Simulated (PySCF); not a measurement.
**O₂: from the state search to spectroscopic constants**

What are the lowest state that PBE0 finds, the bond length, vibrational wavenumber and bond energy of O₂, and how much do these hang on the method?

Method: O pcseg-1, no relativity; program: PySCF 2.14.0.

## Step 1: The job

The job is set up so:

```yaml
atoms: O, O
charge: 0
basis: O pcseg-1
Hamiltonian: no relativity
basis_functions: 28
electrons_treated: 16
masses_in_u: 15.9949, 15.9949
levels: PBE0, PBE, r²SCAN, TPSS, B3LYP, B97-3, LC-ωPBE, HF, MP2, SCS-MP2, CCSD, CCSD(T)
grid: 80 radial by 434 angular points
occupations: held fixed by the projection of orbital angular momentum
dissociation_limit: O + O, each in its ground configuration
starting_distance_in_angstrom: 1.200
values_of_2S_to_try: 0, 2, 4
```

Command:

```sh
$ OMP_NUM_THREADS=1 python dia.py task.json out
```

After this run come: First curve: PBE0; Higher solutions at PBE0; PBE; r²SCAN (meta-GGA); TPSS (meta-GGA); B3LYP; B97-3; LC-ωPBE; UHF (mean field); MP2 and coupled cluster.

Q: Predict the outcome of this session. Wanted: for each run, Re; ωe; De.

The runs gave:

Lowest PBE0 solution found, without spin–orbit coupling: ³Σg⁻ (triplet), unpaired electrons π ↑↑. State 2 has its PBE0 minimum 0.45 eV higher, as a spin-mixed determinant (⟨S²⟩ = 1.00), so this is no gap between pure states. The other levels ran on the lowest alone.

| level | Re (Å) | ωe (cm⁻¹) | De (eV) |
| --- | --- | --- | --- |
| UHF | 1.163 | 1974 | 1.19 |
| UHF-MP2 | 1.241 | 1386 | 4.96 |
| UHF-SCS-MP2 | 1.226 | 1504 | 4.44 |
| UHF-CCSD | 1.214 | 1631 | 4.15 |
| UHF-CCSD(T) | 1.224 | 1556 | 4.37 |
| PBE | 1.226 | 1548 | 6.09 |
| TPSS | 1.228 | 1538 | 5.37 |
| r²SCAN | 1.214 | 1612 | 5.40 |
| B3LYP | 1.212 | 1632 | 5.18 |
| PBE0 | 1.199 | 1710 | 5.16 |
| B97-3 | 1.203 | 1697 | 5.21 |
| LC-ωPBE | 1.195 | 1767 | 5.33 |
| measured | 1.20752 | 1580.193 | n/a |

De is counted to O + O in their ground configurations.

Measured values: Huber and Herzberg, Constants of Diatomic Molecules, 1979.

Differences from the measured constants:

| level | Re (mÅ) | ωe (%) |
| --- | --- | --- |
| UHF | -44 | +25.0 |
| UHF-MP2 | +34 | -12.3 |
| UHF-SCS-MP2 | +18 | -4.8 |
| UHF-CCSD | +7 | +3.2 |
| UHF-CCSD(T) | +16 | -1.5 |
| PBE | +19 | -2.1 |
| TPSS | +20 | -2.7 |
| r²SCAN | +7 | +2.0 |
| B3LYP | +5 | +3.3 |
| PBE0 | -8 | +8.2 |
| B97-3 | -4 | +7.4 |
| LC-ωPBE | -13 | +11.8 |

In words: Against the measured constants, the bond length is nearest at B97-3 (-4 mÅ) and farthest at UHF (-44 mÅ); the wavenumber is nearest at UHF-CCSD(T) (-1.5 %) and farthest at UHF (+25.0 %). Hartree–Fock falls on the short and stiff side, its usual fault. PBE has the long and soft bond that GGAs tend to give. In a basis this small the correlated methods are far from their limit, so the ranking is that of method and basis together. Among the levels with a De in the table, it runs from 1.19 eV (UHF) to 6.09 eV (PBE).

Correlated steps freeze 2 core orbitals. At UHF the stretched side of the curve climbs above De, by a hump or because the determinant held fixed goes to a higher limit.

**Sources of the measured values.**

From Huber and Herzberg, Constants of Diatomic Molecules, 1979, for the gas: bond length Re 1.20752 Å; harmonic wavenumber ωe 1580.19 cm⁻¹.
